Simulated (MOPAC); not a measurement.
# NH3 (ammonia) at MNDOD

We compute a geometry optimisation of NH3 (ammonia). 

The calculation is run with MOPAC 23.2.5.

11 further runs of the same task are left out: 11 set aside as unsound or not needed.

**1. Starting point**

NH3: 4 atoms, total charge 0, spin state singlet. As SMILES, `N`. All atoms were displaced at random from a relaxed shape. The run starts from this shape.

Bond lengths: N1–H2 1.021 Å, N1–H3 1.023 Å, N1–H4 1.012 Å. Angles: H2–N1–H3 105.7°, H2–N1–H4 106.2°, H3–N1–H4 110.6°.

**2. A geometry optimisation at MNDOD**

mol.mop

```
MNDOD DISP CYCLES=300 GNORM=0.01 SINGLET GRADIENTS MULLIK AUX(PRECISION=9) THREADS=1


N -0.075911 1 0.252046 1 0.097848 1
H 0.489830 1 -0.312373 1 0.733504 1
H -0.906965 1 -0.308856 1 -0.104345 1
H 0.480182 1 0.377895 1 -0.738012 1
```

Command:

```bash
$ mopac mol.mop
```

Q: Predict the results. Wanted: total energy at the end; dipole moment; HOMO energy; LUMO energy; HOMO–LUMO gap; heat of formation.

Answer, from the run:

Level: MNDOD.

| quantity | value |
| --- | --- |
| total energy at the end | -9.19612 Eh |
| dipole moment | 1.75 D |
| HOMO energy | -11.19 eV |
| LUMO energy | 4.34 eV |
| HOMO–LUMO gap | 15.53 eV |
| heat of formation | -6.4 kcal/mol |

At the final geometry: Bond lengths: N1–H2 1.007 Å, N1–H3 1.007 Å, N1–H4 1.007 Å. Angles: H2–N1–H3 105.2°, H2–N1–H4 105.3°, H3–N1–H4 105.3°. The optimisation took 19 steps and changed the energy by -0.039 eV. Experiment gives 1.47 D for the dipole moment (NIST CCCBDB), so the computed value is 0.28 D (19 %) too high. The measured heat of formation at 298 K is -10.9 kcal/mol (Active Thermochemical Tables); the method is off by +4.5 kcal/mol.

**Sources of the measured values.**

NIST CCCBDB quotes, for the gas: dipole moment 1.47 D.

From Active Thermochemical Tables, for the gas at 298.15 K: heat of formation -10.9 kcal/mol.

Run time: the MOPAC run behind this (4 atoms in its input) needed 0.04 s on one thread of Arm Neoverse N1. The host was shared, so the time is rough.
